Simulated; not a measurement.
# Si2H3 (doublet): correlated methods under varied settings at twist about Si1–Si2 = 15.4°

What do other methods and options give for Si2H3 (doublet) at this geometry, and how long do they take?

The runs use an electronic-structure code, Gaussian basis; the settings change from run to run.

16 further runs of the same task are left out: 10 that didn't finish, 6 set aside as unsound or not needed.

### Step 1. What is computed

The geometry derives from a PBE0/def2-TZVP stationary point (not a proven minimum). One half is turned about the bond named; the halves are rigid.

5 atoms, charge 0, spin multiplicity 2.

Atoms are counted from 1 here; the program's logs count them from 0.

Bond lengths: Si1–Si2 2.282 Å, Si1–H3 1.492 Å, Si1–H4 1.491 Å, Si2–H5 1.528 Å. Angles: Si2–Si1–H3 129.4°, Si2–Si1–H4 123.7°, H3–Si1–H4 106.9°, Si1–Si2–H5 86.8°.

### Step 2. HF/cc-pVDZ

in.yaml reads:

```yaml
crystal:
  periodic: [false, false, false]
  atoms:
    - {symbol: Si, position_ang: [-0.006897, 0.024451, 1.089701]}
    - {symbol: Si, position_ang: [-0.006897, -0.075964, -1.189731]}
    - {symbol: H, position_ang: [-0.006897, 1.217565, 1.985709]}
    - {symbol: H, position_ang: [-0.006897, -1.179105, 1.969691]}
    - {symbol: H, position_ang: [0.398152, 1.396936, -1.168136]}
basis:
  gaussian: {orbitals: cc-pVDZ}
magnetization: {spin_polarized: false, initial_magnetization: 1}
hamiltonian: {xc: hf}
accuracy: high
output: {forces: true, orbitals: {seedname: orbitals}}
```

Run with:

```
$ dft run in.yaml --threads 1 --pin off --events-out ev --progress --plain --max-ram 2393MiB
```

The program printed:

```text
Functional definition: HF
  name "HF"
  cite "Fock, Z. Phys. 61, 126 (1930) doi:10.1007/BF01340294"
  parent pbe
  exchange = exact_x
  correlation = 0
1121 factors; integrals over basis functions are off by at most 3.6e-9 eV
mean field evaluation 1: about -15768.6344 eV, gradient 9.8e0 eV
mean field evaluation 2: about -15768.6406 eV, gradient 9.8e0 eV
mean field evaluation 4: about -15769.3347 eV, gradient 9.4e-1 eV
mean field evaluation 8: about -15769.3535 eV, gradient 1.1e-2 eV
mean field evaluation 16: about -15721.7362 eV, gradient 4.2e1 eV
mean field -15769.35348433 eV, -579.5130516973 hartree, gradient 4.2e-8 eV, S^2 0.750000; 0 other end points of the search recorded, 0 dependent functions left out
the calculation of the forces begins
reference -15769.35348433 eV, -579.5130516973 hartree; 16, 15 occupied and 35, 36 virtual orbitals, 1121 factors
Total energy: -15769.35348433 eV, -579.5130516973 hartree
Atom 0 at    -0.006897     0.024451     1.089701 Å, force     0.024696    -0.188207     0.495545 eV/Å
Atom 1 at    -0.006897    -0.075964    -1.189731 Å, force     0.171832     0.173599    -0.088826 eV/Å
Atom 2 at    -0.006897     1.217565     1.985709 Å, force     0.073879    -0.003745    -0.153683 eV/Å
Atom 3 at    -0.006897    -1.179105     1.969691 Å, force    -0.117083     0.014963    -0.049759 eV/Å
Atom 4 at     0.398152     1.396936    -1.168136 Å, force    -0.153323     0.003390    -0.203277 eV/Å
Dipole moment:    -0.003300     0.058818     0.215483 e Å
```

Run time: 1.4 s. Hardware: 1 thread of Intel Xeon Platinum 8488C, shared host.

### Step 3. BCCD on UHF/cc-pVDZ

Changes to in.yaml since step 2:

```diff
@@ -10,5 +10,3 @@
   gaussian: {orbitals: cc-pVDZ}
-magnetization: {spin_polarized: false, initial_magnetization: 1}
-hamiltonian: {xc: hf}
-accuracy: high
-output: {forces: true, orbitals: {seedname: orbitals}}
+magnetization: {spin_polarized: true, initial_magnetization: 1}
+correlation: {method: bccd, electrons: outside_noble_gas}
```

The command is unchanged.

The program printed, cut to the lines that bear on the results:

```text
Functional definition: HF
  name "HF"
  cite "Fock, Z. Phys. 61, 126 (1930) doi:10.1007/BF01340294"
  parent pbe
[...]
497 factors; integrals over basis functions are off by at most 1.3e-3 eV
[...]
mean field -15769.45860373 eV, -579.5169147643 hartree, gradient 2.5e-6 eV, S^2 0.866224; 6 other end points of the search recorded, 0 dependent functions left out
determinant -15769.45860373 eV, -579.5169147643 hartree, with singles and doubles -15775.26945730 eV, -579.7304596939 hartree
determinant -15768.03571421 eV, -579.4646245389 hartree, with singles and doubles -15774.19310596 eV, -579.6909045119 hartree
determinant -15767.01617520 eV, -579.4271571712 hartree, with singles and doubles -15772.57448119 eV, -579.6314211488 hartree
determinant -15766.18995002 eV, -579.3967939558 hartree, with singles and doubles -15772.32509067 eV, -579.6222562161 hartree
10 core orbitals not correlated: weight in the atoms' cores, before any rotation towards them, 1.000 or more for the frozen orbitals, at most 0.000 for the correlated occupied ones
reference -15769.45860373 eV, -579.5169147643 hartree; 6, 5 occupied and 35, 36 virtual orbitals, 497 factors
second order -4.59457871 eV of doubles, -0.00000000 eV of singles
cycle   1  -5.81561294 eV  change   -4.8e-3 eV  update   1.3e-2
[...]
cycle  14  -5.80948629 eV  change   -3.7e-7 eV  update   7.6e-6
Total energy: -15775.26809003 eV, -579.7304094478 hartree
```

Wall time 3.8 s (1 thread of Intel Xeon Platinum 8488C, shared host).

From the report: ⟨S²⟩ of the determinant 0.866 (pure doublet: 0.75); correlation -5.8095 eV; largest double amplitude 0.06.

### Step 4. NEVPT4(SD)(5,3)/STO-3G

Changes to in.yaml since step 3:

```diff
@@ -9,4 +9,4 @@
 basis:
-  gaussian: {orbitals: cc-pVDZ}
-magnetization: {spin_polarized: true, initial_magnetization: 1}
-correlation: {method: bccd, electrons: outside_noble_gas}
+  gaussian: {orbitals: STO-3G}
+magnetization: {spin_polarized: false, initial_magnetization: 1}
+correlation: {method: fic_nevpt4_sd, electrons: valence, active_space: {window: {electrons: 5, orbitals: 3}}}
```

Launched as before.

The program printed:

```text
Functional definition: HF
  name "HF"
  cite "Fock, Z. Phys. 61, 126 (1930) doi:10.1007/BF01340294"
  parent pbe
  exchange = exact_x
  correlation = 0
227 factors; integrals over basis functions are off by at most 3.2e-5 eV
mean field evaluation 1: about -15586.2375 eV, gradient 8.1e0 eV
mean field evaluation 2: about -15586.2535 eV, gradient 8.1e0 eV
mean field evaluation 4: about -15586.8405 eV, gradient 1.4e0 eV
mean field evaluation 8: about -15586.9392 eV, gradient 3.8e-4 eV
mean field evaluation 16: about -15586.9105 eV, gradient 1.1e0 eV
mean field -15586.93880431 eV, -572.8094358517 hartree, gradient 7.7e-6 eV, S^2 0.750000; 1 other end points of the search recorded, 0 dependent functions left out
reference -15586.93880431 eV, -572.8094358517 hartree; 16, 15 occupied and 5, 6 virtual orbitals, 227 factors
state -15586.93880431 eV, -572.8094358517 hartree
state -15586.93880431 eV, -572.8094358517 hartree; corrected -15589.49814942 eV, -572.9034900497 hartree
WARN: 2 active orbitals are nearly empty or full. The corrections depend on them more than the energy does, and are more stable in an active space without them
Total energy: -15589.49814942 eV, -572.9034900497 hartree
```

It took 0.24 s on 1 thread of Intel Xeon Platinum 8488C, shared host.

From the report: 3 determinants; active occupations 2.00, 2.00, 1.00. The report marks this result as in doubt.

### Step 5. CISD/def2-mTZVP

Changes to in.yaml since step 4:

```diff
@@ -9,4 +9,5 @@
 basis:
-  gaussian: {orbitals: STO-3G}
+  gaussian: {orbitals: def2-mTZVP, point_charges: [{charge: 1.00, position_ang: [5.213, 0.575, 0.907]}]}
 magnetization: {spin_polarized: false, initial_magnetization: 1}
-correlation: {method: fic_nevpt4_sd, electrons: valence, active_space: {window: {electrons: 5, orbitals: 3}}}
+correlation: {active_space: {ras: {orbitals: [5, 1, 37], electrons: 11, max_holes: 2, max_particles: 2}, fixed_orbitals: true}}
+scf: {lower_state_search: off}
```

The command is unchanged.

The program printed:

```text
Functional definition: HF
  name "HF"
  cite "Fock, Z. Phys. 61, 126 (1930) doi:10.1007/BF01340294"
  parent pbe
  exchange = exact_x
  correlation = 0
these checks for a lower state are left out or cut short: stability, starts, cluster_reference, orbital_swaps, neighbouring_geometries, increment
473 factors; integrals over basis functions are off by at most 9.7e-4 eV
mean field evaluation 1: about -15768.4390 eV, gradient 9.7e0 eV
mean field evaluation 2: about -15768.4404 eV, gradient 9.7e0 eV
mean field evaluation 4: about -15769.1475 eV, gradient 8.0e-1 eV
mean field evaluation 8: about -15769.1713 eV, gradient 3.3e-2 eV
mean field -15769.17118731 eV, -579.5063524056 hartree, gradient 1.2e-6 eV, S^2 0.750000; 0 other end points of the search recorded, 0 dependent functions left out
reference -15769.17118731 eV, -579.5063524056 hartree; 16, 15 occupied and 37, 38 virtual orbitals, 473 factors
state -15773.67910627 eV, -579.6720153716 hartree
Total energy: -15773.67910627 eV, -579.6720153716 hartree
Checks for a lower state left out: stability, starts, cluster_reference, orbital_swaps, neighbouring_geometries, increment
```

It took 2.6 s on 1 thread of Intel Xeon Platinum 8488C, shared host.

From the report: 89,953 determinants.

### Step 6. BCCD(T)/cc-pVDZ

in.yaml reads:

```yaml
crystal:
  periodic: [false, false, false]
  atoms:
    - {symbol: Si, position_ang: [-0.006897, 0.024451, 1.089701]}
    - {symbol: Si, position_ang: [-0.006897, -0.075964, -1.189731]}
    - {symbol: H, position_ang: [-0.006897, 1.217565, 1.985709]}
    - {symbol: H, position_ang: [-0.006897, -1.179105, 1.969691]}
    - {symbol: H, position_ang: [0.398152, 1.396936, -1.168136]}
basis:
  gaussian: {orbitals: cc-pVDZ}
magnetization: {spin_polarized: false, initial_magnetization: 1}
hamiltonian: {xc: {name: PBE0}}
correlation: {method: bccd_t, electrons: valence}
output: {forces: true}
```

Same command.

The program printed, cut to the lines that bear on the results:

```text
Functional definition: PBE0
  name "PBE0"
  cite "Adamo & Barone, J. Chem. Phys. 110, 6158 (1999) doi:10.1063/1.478522"
  cite "Perdew, Burke & Ernzerhof, Phys. Rev. Lett. 77, 3865 (1996) doi:10.1103/PhysRevLett.77.3865"
  parent pbe
[...]
497 factors; integrals over basis functions are off by at most 1.3e-3 eV
[...]
mean field -15794.44103886 eV, -580.4350023213 hartree, gradient 2.6e-6 eV, S^2 0.750000; 2 other end points of the search recorded, 0 dependent functions left out
[...]
10 core orbitals not correlated: weight in the atoms' cores, before any rotation towards them, 1.000 or more for the frozen orbitals, at most 0.000 for the correlated occupied ones
reference -15769.03068202 eV, -579.5011889315 hartree; 6, 5 occupied and 35, 36 virtual orbitals, 497 factors
second order -4.98839775 eV of doubles, -0.21712855 eV of singles
cycle   1  -5.88696494 eV  change   -6.8e-1 eV  update   7.0e-2
[...]
cycle  20  -6.16777928 eV  change   -1.1e-7 eV  update   3.0e-7
perturbative correction -0.19893407 eV, -0.0073106921 hartree
[...]
Total energy: -15775.39739537 eV, -579.7351613316 hartree
Atom 0 at    -0.006897     0.024451     1.089701 Å, force     0.150005    -0.055011     0.352072 eV/Å
Atom 1 at    -0.006897    -0.075964    -1.189731 Å, force    -0.002391    -0.107241    -0.399002 eV/Å
Atom 2 at    -0.006897     1.217565     1.985709 Å, force    -0.015071     0.118199     0.041810 eV/Å
Atom 3 at    -0.006897    -1.179105     1.969691 Å, force    -0.101766    -0.110249     0.074543 eV/Å
Atom 4 at     0.398152     1.396936    -1.168136 Å, force    -0.030777     0.154301    -0.069422 eV/Å
Dipole moment:    -0.000392     0.031909     0.186468 e Å
```

It took 7.5 s on 1 thread of Intel Xeon Platinum 8488C, shared host.

From the report: correlation -6.3667 eV; largest double amplitude 0.06.

### Step 7. CCSD(T)/def2-mTZVP

Changes to in.yaml since step 6:

```diff
@@ -9,6 +9,6 @@
 basis:
-  gaussian: {orbitals: cc-pVDZ}
-magnetization: {spin_polarized: false, initial_magnetization: 1}
-hamiltonian: {xc: {name: PBE0}}
-correlation: {method: bccd_t, electrons: valence}
+  gaussian: {orbitals: def2-mTZVP}
+magnetization: {spin_polarized: true, initial_magnetization: 1}
+hamiltonian: {xc: {name: PBE0}, pseudopotentials: {relativity: none}}
+correlation: {method: ccsd_t, electrons: outside_noble_gas}
 output: {forces: true}
```

Same command.

The program printed, cut to the lines that bear on the results:

```text
Functional definition: PBE0
  name "PBE0"
  cite "Adamo & Barone, J. Chem. Phys. 110, 6158 (1999) doi:10.1063/1.478522"
  cite "Perdew, Burke & Ernzerhof, Phys. Rev. Lett. 77, 3865 (1996) doi:10.1103/PhysRevLett.77.3865"
  parent pbe
[...]
473 factors; integrals over basis functions are off by at most 9.7e-4 eV
[...]
mean field -15794.50360143 eV, -580.4373014536 hartree, gradient 3.9e-6 eV, S^2 0.762957; 2 other end points of the search recorded, 0 dependent functions left out
10 core orbitals not correlated: weight in the atoms' cores, before any rotation towards them, 1.000 or more for the frozen orbitals, at most 0.000 for the correlated occupied ones
reference -15768.91349532 eV, -579.4968823994 hartree; 6, 5 occupied and 37, 38 virtual orbitals, 473 factors
second order -4.08409970 eV of doubles, -0.18452066 eV of singles
cycle   1  -4.78190461 eV  change   -5.2e-1 eV  update   7.0e-2
[...]
cycle  19  -5.05800742 eV  change    2.0e-7 eV  update   4.0e-7
perturbative correction -0.19184979 eV, -0.0070503498 hartree
[...]
Total energy: -15774.16335253 eV, -579.6898110935 hartree
Atom 0 at    -0.006897     0.024451     1.089701 Å, force     0.163818    -0.108986     0.234522 eV/Å
Atom 1 at    -0.006897    -0.075964    -1.189731 Å, force     0.004522    -0.005829    -0.060320 eV/Å
Atom 2 at    -0.006897     1.217565     1.985709 Å, force    -0.030683     0.081779    -0.035731 eV/Å
Atom 3 at    -0.006897    -1.179105     1.969691 Å, force    -0.103002    -0.064101    -0.014541 eV/Å
Atom 4 at     0.398152     1.396936    -1.168136 Å, force    -0.034654     0.097137    -0.123931 eV/Å
Dipole moment:     0.001073     0.029417     0.155718 e Å
```

Run time: 6.5 s. Hardware: 1 thread of Intel Xeon Platinum 8488C, shared host.

From the report: ⟨S²⟩ of the determinant 0.763 (pure doublet: 0.75); correlation -5.2499 eV; T1 0.014; largest double amplitude 0.05. The orbitals are Kohn-Sham ones, so correlation energy and T1 don't compare with those on Hartree-Fock orbitals.

### Step 8. All runs side by side

Where basis and cores are those of an earlier UCCSDT(Q)/cc-pVDZ run (-15775.5186 eV), and the state is the same kind, the miss against it is given. † marks a result that the program doubts.

```csv
level,correlated,functions,energy (eV),from UCCSDT(Q) (meV),time
HF/cc-pVDZ,,51,-15769.3535,6165.1,1.4 s
BCCD on UHF/cc-pVDZ,outside noble gas,51,-15775.2681,250.5,3.8 s
"NEVPT4(SD)(5,3)/STO-3G †",valence,21,-15589.4981,,0.24 s
CISD/def2-mTZVP (beside a point charge),outside noble gas,53,-15773.6791,,2.6 s
BCCD(T)/cc-pVDZ (on PBE0 orbitals),valence,51,-15775.3974,121.2,7.5 s
CCSD(T)/def2-mTZVP (on PBE0 orbitals),outside noble gas,53,-15774.1634,,6.5 s
```

### Step 9. Outcome

| quantity | value |
| --- | --- |
| runs | 6 |
| quickest | NEVPT4(SD)(5,3)/STO-3G †, 0.24 s |
| slowest | BCCD(T)/cc-pVDZ (on PBE0 orbitals), 7.5 s |

**Reading.** Total energies in different bases, with other cores or another treatment of relativity can't be set against each other. BCCD(T)/cc-pVDZ (on PBE0 orbitals) took 31 times as long as NEVPT4(SD)(5,3)/STO-3G †; the jobs differ in more than the method. Among the correlated runs with a miss given, it spans +121 to +251 meV. Hartree-Fock, CASSCF and CASCI lack dynamic correlation by design. Cores frozen from Kohn-Sham orbitals shift the total energy.
